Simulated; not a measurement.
## Computed properties of TiClO

TiClO:
```cif
data_Cl2O2Ti2
_chemical_formula_sum 'O2 Cl2 Ti2'
_space_group_name_H-M_alt 'P 1'
_space_group_IT_number 1
_cell_length_a 3.18402
_cell_length_b 3.93911
_cell_length_c 7.25761
_cell_angle_alpha 90.000
_cell_angle_beta 90.000
_cell_angle_gamma 90.000
loop_
_space_group_symop_operation_xyz
  'x, y, z'
loop_
_atom_site_label
_atom_site_type_symbol
_atom_site_fract_x
_atom_site_fract_y
_atom_site_fract_z
_atom_site_occupancy
O1 O 0.00000 0.00000 0.91678 1
O2 O 0.50000 0.50000 0.08322 1
Cl1 Cl 0.50000 0.50000 0.66516 1
Cl2 Cl 0.00000 0.00000 0.33484 1
Ti1 Ti 0.00000 0.50000 0.90814 1
Ti2 Ti 0.50000 0.00000 0.09186 1
```

Space group Pmmn (No. 59); conventional cell a = 3.184 Å, b = 3.939 Å, c = 7.258 Å, α = 90.00°, β = 90.00°, γ = 90.00°.

Method: DFT-LDA with PAW potentials. Structure relaxed to zero pressure with the same functional. Other levels are named where they apply.

**Cell and energy**

```yaml
volume_per_atom: 15.17 Å³
density: 3.62 g/cm³
Formation energy from the elements (no fitted shifts): -2.46 eV/atom
```

**Electronic structure**

```yaml
electronic_character: metallic (no gap)
Density of states at the Fermi level: 0.52 states/eV per atom (mean over ±0.08 eV)
```

**Phonons**

```yaml
highest_zone_centre_frequency: 596 cm^-1
zone_centre_stability: no imaginary mode at Γ
```

Measured values beside these (the calculation is for a static lattice, so differences also hold thermal and zero-point effects unless the basis says static lattice):

| quantity | measured | LDA | basis and source |
|---|---|---|---|
| gap (eV) | 2.00 | 0.00 | optical gap; temperature not stated; as given in L. Pisani, R. Valentí, B. Montanari et al., Physical Review B (2007), arXiv:0710.1230 |

The workflow started from an entry of the Crystallography Open Database (COD). Whether it is the stable phase at ambient conditions was not checked. The LDA relaxation kept the symmetry of its start. No spin polarisation was allowed. A crystal of weakly bound layers computed without a dispersion correction: the cell and the soft elastic constants depend strongly on that. As this level gives no gap, phonon frequencies hold no LO–TO term and depend on the k-mesh and smearing (Fermi–Dirac, 0.1 eV here). The references are the lowest solids computed at this level, not always the standard phases (solids in place of the gases).

Potentials: the later of the program's two PAW sets.
